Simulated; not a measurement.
**AlSiH (triplet): trial inputs and their diagnosis at angle Si1–Al2–H3 = 123.0°**

3 inputs are run for AlSiH (triplet) as typed; the log has to tell whether the result can be used and what must change.

The runs use an electronic-structure code, Gaussian basis; the settings change from run to run.

14 further runs of the same task are left out: 1 for a mislabelled method, 11 that didn't finish, 2 set aside as unsound or not needed.

## 1. What is computed

The geometry derives from a PBE0/def2-TZVP stationary point (not a proven minimum). One angle is set to the value named; bond lengths are kept.

3 atoms, charge 0, spin multiplicity 3.

Atoms are counted from 1 here; the program's logs count them from 0.

Bond lengths: Si1–Al2 2.333 Å, Al2–H3 1.599 Å. Angles: Si1–Al2–H3 123.0°.

## 2. Try 1

File in.yaml:

```yaml
crystal:
  periodic: [false, false, false]
  atoms:
    - {symbol: Si, position_ang: [0.542051, 0.000000, 1.048846]}
    - {symbol: Al, position_ang: [-0.571384, 0.000000, -1.001844]}
    - {symbol: H, position_ang: [0.191529, 0.000000, -2.406955]}
basis:
  gaussian: {orbitals: 6-31G}
magnetization: {spin_polarized: false, initial_magnetization: 2}
correlation: {method: sc_nevpt2, electrons: valence, active_space: {window: {electrons: 4, orbitals: 4}, places: [1, 2]}}
```

The run is started by

```bash
dft run in.yaml --threads 1 --pin off --events-out ev --progress --plain --max-ram 2393MiB
```

What it wrote:

```text
Error: invalid value for `correlation.active_space`: name one of window, places and ras
```

Wall time 0.03 s (1 thread of Arm Neoverse V1, shared host).

Diagnosis: The run was refused. The active space is defined twice. To mend it, keep one definition.

## 3. Try 2

File in.yaml:

```yaml
crystal:
  periodic: [false, false, false]
  atoms:
    - {symbol: Si, position_ang: [0.542051, 0.000000, 1.048846]}
    - {symbol: Al, position_ang: [-0.571384, 0.000000, -1.001844]}
    - {symbol: H, position_ang: [0.191529, 0.000000, -2.406955]}
basis:
  gaussian: {orbitals: def2-SVP}
magnetization: {spin_polarized: false, initial_magnetization: 2}
correlation: {method: fic_mrcisd_q, electrons: all}
scf: {lower_state_search: light}
```

Launched as before.

What it wrote:

```text
Error: this correlation method needs an active space: name one as the reference
```

It took 0.03 s on 1 thread of Arm Neoverse V1, shared host.

What is wrong: The run was refused. This method needs an active space and has none. Fix: add an active_space block.

## 4. Try 3

File in.yaml:

```yaml
crystal:
  periodic: [false, false, false]
  atoms:
    - {symbol: Si, position_ang: [1.024314, 0.000000, 1.982004]}
    - {symbol: Al, position_ang: [-1.079744, 0.000000, -1.893185]}
    - {symbol: H, position_ang: [0.361932, 0.000000, -4.548423]}
basis:
  gaussian: {orbitals: 6-31G}
magnetization: {spin_polarized: true, initial_magnetization: 2}
hamiltonian: {xc: {name: PBE}}
correlation: {method: ccsdt_q_b, electrons: outside_noble_gas}
scf: {lower_state_search: light}
output: {forces: true}
```

The command is unchanged.

What it wrote, cut to the lines that bear on the results:

```text
Functional definition: PBE
  name "PBE"
  cite "Perdew, Burke & Ernzerhof, Phys. Rev. Lett. 77, 3865 (1996) doi:10.1103/PhysRevLett.77.3865"
  parent pbe
[...]
536 factors; integrals over basis functions are off by at most 1.2e-7 eV
[...]
mean field -14474.99065363 eV, -531.9460950197 hartree, gradient 1.6e-7 eV, S^2 2.404340; 7 other end points of the search recorded, 0 dependent functions left out
10 core orbitals not correlated: weight in the atoms' cores, before any rotation towards them, 1.000 or more for the frozen orbitals, at most 0.000 for the correlated occupied ones
reference -14452.91873906 eV, -531.1349671204 hartree; 5, 3 occupied and 13, 15 virtual orbitals, 536 factors
second order -1.75426058 eV of doubles, -0.48396539 eV of singles
cycle   1  -2.35212504 eV  change   -7.0e-1 eV  update   1.2e-1
[...]
cycle  76  -3.44914585 eV  change   -5.4e-9 eV  update   1.7e-8
perturbative correction -0.00440413 eV, -0.0001618487 hartree
WARN: these amplitudes may be one of several solutions (largest doubles amplitude 0.33, level shift 4.20 eV)
[...]
Total energy: -14456.37228904 eV, -531.2618827411 hartree
Atom 0 at     1.024314     0.000000     1.982004 Å, force    -0.068404     0.000000    -0.110567 eV/Å
Atom 1 at    -1.079744     0.000000    -1.893185 Å, force     0.592711     0.000000    -0.832587 eV/Å
Atom 2 at     0.361932     0.000000    -4.548423 Å, force    -0.524307    -0.000000     0.943155 eV/Å
Dipole moment:    -0.229417    -0.000000     0.397973 e Å
```

Run time: 39 s. Hardware: 1 thread of Arm Neoverse V1, shared host.

**Diagnosis.** The run converged, which proves nothing about the input. The coordinates are scaled by the bohr-ångström factor. The shortest distance is 3.02 Å, against 1.60 Å in the geometry of step 1. Its energy belongs to another geometry. Cure: restore the coordinates in ångström.

## 5. How the runs ended

```csv
try,level,ended,cause,time
1,"NEVPT2(4,4)/6-31G",refused,the active space is defined twice,0.03 s
2,'fic_mrcisd_q'/def2-SVP,refused,this method needs an active space and has none,0.03 s
3,CCSDT(Q)/B/6-31G,converged,the coordinates are scaled by the bohr-ångström factor,39 s
```

2 refused, 1 converged. The input that converges on a wrong geometry or spin is the dangerous one: no error points at it, so geometry and ⟨S²⟩ have to be checked.
